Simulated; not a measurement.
## Computed properties of CoSi2

CoSi2:
```cif
data_CoSi2
_chemical_formula_sum 'Co1 Si2'
_space_group_name_H-M_alt 'P 1'
_space_group_IT_number 1
_cell_length_a 3.75824
_cell_length_b 3.75824
_cell_length_c 3.75824
_cell_angle_alpha 60.000
_cell_angle_beta 60.000
_cell_angle_gamma 60.000
loop_
_space_group_symop_operation_xyz
  'x, y, z'
loop_
_atom_site_label
_atom_site_type_symbol
_atom_site_fract_x
_atom_site_fract_y
_atom_site_fract_z
_atom_site_occupancy
Co1 Co 0.00000 0.00000 0.00000 1
Si1 Si 0.25000 0.25000 0.25000 1
Si2 Si 0.75000 0.75000 0.75000 1
```

Space group Fm-3m (No. 225), fluorite or antifluorite type; conventional cell a = b = c = 5.3150 Å, α = β = γ = 90.00°.

Method: DFT-r²SCAN with PAW potentials. Structure relaxed to zero pressure with the same functional. Other levels are named where they apply.

Cell and energy:

```json
{
 "volume_per_atom": "12.51 Å³",
 "density": "5.09 g/cm³",
 "Formation energy from the elements (no fitted shifts)": "-0.40 eV/atom"
}
```

Electronic structure:

```json
{
 "electronic_character": "metallic (no gap)",
 "Density of states at the Fermi level": "0.32 states/eV per atom (mean over ±0.08 eV)"
}
```

Magnetism:

```json
{
 "magnetic_order": "non-magnetic (starting moments vanished)"
}
```

Mechanics:

```json
{
  "Bulk modulus (Birch–Murnaghan fit)": "196 GPa",
  "Pressure derivative B′": "4.5",
  "Elastic constants (relaxed ions, GPa)": "C11 = 267, C12 = 161, C44 = 103",
  "mechanical_stability": "stable (all eigenvalues of C positive)",
  "hill_bulk_and_shear_moduli": "197 and 78.8 GPa",
  "Young's modulus": "209 GPa",
  "Poisson's ratio": "0.32",
  "debye_temperature_from_the_elastic_constants": "565 K"
}
```

Phonons:

```json
{
 "highest_zone_centre_frequency": "348 cm^-1",
 "zone_centre_stability": "no imaginary mode at Γ"
}
```

Charges:

```json
{
  "bader_charges": "Co -1.13, Si +0.57 e"
}
```

Measured values beside these (the calculation is for a static lattice, so differences also hold thermal and zero-point effects unless the basis says static lattice):

```tsv
quantity	measured	r²SCAN	basis and source
a (Å)	5.365	5.315	room temperature; as given in Ganesh Hegde, R. Chris Bowen, Applied Physics Letters (2014), arXiv:1405.1317
ΔH_f (eV/atom)	-0.36	-0.40	room temperature; 298 K; as given in Amanda Wang, Ryan Kingsbury, Matthew McDermott et al., Scientific Reports (2021), doi:10.1038/s41598-021-94550-5
```

The r²SCAN relaxation kept the symmetry of its start. The workflow began spin-polarised and lost its moments. As this level gives no gap, shear constants depend on the k-mesh and smearing (Fermi–Dirac, 0.1 eV here). As this level gives no gap, phonon frequencies hold no LO–TO term and depend on the k-mesh and smearing (Fermi–Dirac, 0.1 eV here). The references are the lowest solids computed at this level, not always the standard phases.

Potentials: the later of the program's two PAW sets.
